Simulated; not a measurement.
# C₂H₃O radical: up Jacob's ladder to CCSD(T)

Aim: compute C₂H₃O radical with functionals from several rungs and with coupled cluster, and see how far each lands from CCSD(T) at the basis-set limit for the atomisation energy.

Method: functionals in def2-TZVPP, the program's frozen cores in correlated methods; program: unnamed code, Gaussian basis.

Levels to be run: LDA (SPW92), PBE-D4, revPBE-D4, BLYP-D4, r2SCAN-D4, B97M-V, PBE0-D4, B3LYP-D4, r2SCANh-D4, r2SCAN0-D4, HSE06-D4, BHLYP-D4, CAM-B3LYP-D4, LC-ωPBE, ωB97X-V, ωB97M-V, B2PLYP, PBE-QIDH; CCSD(T)/def2-SVP; CCSD(T)/def2-TZVPP; MP2/def2-QZVPP; extrapolation to the limit; RPA on PBE.

### Step 1. The geometry

All runs share one geometry, relaxed beforehand with PBE0-D4 in a triple-zeta def2 set.

SMILES `C[C]=O`, 6 atoms, charge 0, spin multiplicity 2.

Atoms are counted from 1 here; the program's logs count them from 0.

Bond lengths: C1–C2 1.497 Å, C1–H4 1.091 Å, C1–H5 1.094 Å, C1–H6 1.092 Å, C2–O3 1.175 Å. Angles: C2–C1–H4 108.7°, C2–C1–H5 111.4°, C2–C1–H6 108.4°, H4–C1–H5 110.6°, H4–C1–H6 107.1°, H5–C1–H6 110.5°, C1–C2–O3 129.3°.

### Step 2. LDA

This LDA is Slater exchange with PW92 correlation.

Input file in.yaml:

```yaml
crystal:
  periodic: [false, false, false]
  atoms:
    - {symbol: C, position_ang: [-0.150626, 0.360900, -0.246216]}
    - {symbol: C, position_ang: [-0.095276, -0.937763, 0.496856]}
    - {symbol: O, position_ang: [0.811768, -1.439758, 1.050904]}
    - {symbol: H, position_ang: [-0.929717, 0.983792, 0.196910]}
    - {symbol: H, position_ang: [0.814084, 0.875736, -0.222363]}
    - {symbol: H, position_ang: [-0.450233, 0.157093, -1.276091]}
basis:
  gaussian: {orbitals: def2-TZVPP}
magnetization: {spin_polarized: true, initial_magnetization: 1}
hamiltonian: {xc: lda}
output: {orbitals: {seedname: orbitals}}
```

Further steps of the session: PBE-D4 (GGA); revPBE-D4 (GGA); BLYP-D4 (GGA); r2SCAN-D4 (meta-GGA); B97M-V (meta-GGA); PBE0-D4 (hybrid); B3LYP-D4 (hybrid); r2SCANh-D4 (hybrid); r2SCAN0-D4 (hybrid); HSE06-D4 (hybrid); BHLYP-D4 (hybrid); CAM-B3LYP-D4 (range-separated); LC-ωPBE-D4 (range-separated); ωB97X-V (range-separated); ωB97M-V (range-separated); B2PLYP (double hybrid); PBE-QIDH (double hybrid); CCSD(T) in def2-SVP; CCSD(T) in def2-TZVPP; MP2 in def2-QZVPP; RPA on PBE orbitals.

Q: Predict the results of all the runs planned. Wanted: atomisation energy, CCSD(T)/CBS; farthest beyond LDA; mean size of error, GGA; mean size of error, meta-GGA; mean size of error, hybrid; mean size of error, range-separated; mean size of error, double hybrid; gap, smallest and largest; T1 diagnostic.

As calculated:

| quantity | value |
| --- | --- |
| atomisation energy, CCSD(T)/CBS | 580.4 kcal/mol |
| functionals within 2.9 kcal/mol (0.5 %) | r2SCANh-D4, ωB97X-V, B2PLYP, PBE-QIDH |
| farthest beyond LDA | PBE-D4 (+24.6 kcal/mol) |
| mean size of error, GGA | 13.8 kcal/mol |
| mean size of error, meta-GGA | 5.0 kcal/mol |
| mean size of error, hybrid | 7.9 kcal/mol |
| mean size of error, range-separated | 4.2 kcal/mol |
| mean size of error, double hybrid | 1.0 kcal/mol |
| gap, smallest and largest | 1.23 eV (LDA (SPW92)), 9.64 eV (LC-ωPBE) |
| T1 diagnostic | 0.0195 |
| triples share of the correlation energy | 4.1 % |

**Reading.** LDA overbinds by 96.6 kcal/mol (17 %). PBE-D4 misses by +24.6 kcal/mol. Double hybrids carry the basis error of their MP2 part in triple zeta, and no dispersion term here, so their miss is partly the set-up's. By mean error the best rung here is double hybrid (1.0 kcal/mol) and the worst beyond LDA is GGA (13.8 kcal/mol). The reference freezes the cores and leaves out relativity and excitations past (T), so misses under about 2.9 kcal/mol can't be ranked. Hartree-Fock recovers 72 % of the binding; the rest is correlation. CCSD(T) in def2-SVP is off by -23.8 kcal/mol, which most functionals beat. Orbital gaps span 1.2 to 9.6 eV; exact exchange widens them. Against the measured enthalpy of formation, CCSD(T)/CBS is off by +1.8 kcal/mol and PBE-D4 by -22.8 kcal/mol. Left out at every level are anharmonicity, which would lower the calculated values a little, and the spin-orbit lowering of the C, O atoms, which would raise them a little; core-valence correlation, missing in the reference, would lower it.

**Sources of the measured values.**

From Active Thermochemical Tables 1.112, for the gas of C2H3O at 298.15 K: enthalpy of formation -9.68 ± 0.4 kJ/mol.

Timing: 23 of the runs behind this (inputs of 6 atoms) took 0.76 to 39 s of wall time each (median 2.8 s), on 2 threads (processor not recorded). Among them: revPBE-D4/def2-TZVPP single point, 1.4 s; BHLYP-D4/def2-TZVPP single point, 2.1 s; LC-wPBE-D4/def2-TZVPP single point, 2.4 s; r2SCANh-D4/def2-TZVPP single point, 3.2 s; wB97X-V/def2-TZVPP single point, 5.5 s; PBE0-D4/def2-TZVP vibrational analysis, 39 s. The times give a sense of scale, and aren't a controlled comparison. The program was a development build.
